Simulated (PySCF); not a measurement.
Rock-salt LiF: MP2 at its full settings (correlation-consistent Gaussian bases and k meshes up to 4×4×4, with the correlation energy extrapolated in both; GTH-HF pseudopotentials with an all-electron correction; Li 1s left uncorrelated) and at cheaper ones, in a cell of 2 atoms.

```json
[
 {"level and setting": "MP2 (PySCF)", "equilibrium lattice constant a (Å)": "4.033", "bulk modulus B0 (GPa)": "67.7"},
 {"level and setting": "MP2/GTH-DZVP (PySCF)", "equilibrium lattice constant a (Å)": "3.932", "bulk modulus B0 (GPa)": "86.4"},
 {"level and setting": "MP2/GTH-DZVP (2×2×2 k mesh) (PySCF)", "equilibrium lattice constant a (Å)": "3.971", "bulk modulus B0 (GPa)": "85.2"},
 {"level and setting": "MP2/GTH-SZV (PySCF)", "equilibrium lattice constant a (Å)": "4.045", "bulk modulus B0 (GPa)": "96.2"},
 {"level and setting": "MP2/GTH-SZV (2×2×2 k mesh) (PySCF)", "equilibrium lattice constant a (Å)": "4.057", "bulk modulus B0 (GPa)": "97.6"},
 {"level and setting": "MP2/STO-3G (Γ point alone) (PySCF)", "equilibrium lattice constant a (Å)": "4.047", "bulk modulus B0 (GPa)": "160"}
]
```

Largest shifts from the full settings: lattice constant a -2.50 % (MP2/GTH-DZVP), against a difference of +1.54 % of the full result from the reference 3.972 Å (measured, static lattice: zero-point anharmonic expansion removed, our sources range from 3.964 to 3.974; as tabulated in Mejia-Rodriguez and Trickey (2018), arXiv:1807.09216); bulk modulus +136 % (MP2/STO-3G (Γ point alone)), against a difference of -11.3 % of the full result from the reference 76.3 GPa (measured, 0 K value with the zero-point phonon effect removed; as tabulated in Mejia-Rodriguez and Trickey (2018), arXiv:1807.09216).

The full settings aren't shown to be converged themselves. The GTH-DZVP and GTH-SZV rows use GTH-PADE pseudopotentials, and a 4×4×4 k mesh where none is named; the STO-3G row treats all electrons. The shifts therefore hold more than the change of basis and k mesh.

Run with cheap settings on purpose, which may leave them unconverged: MP2/GTH-DZVP, MP2/GTH-DZVP (2×2×2 k mesh), MP2/GTH-SZV, MP2/GTH-SZV (2×2×2 k mesh), MP2/STO-3G (Γ point alone).
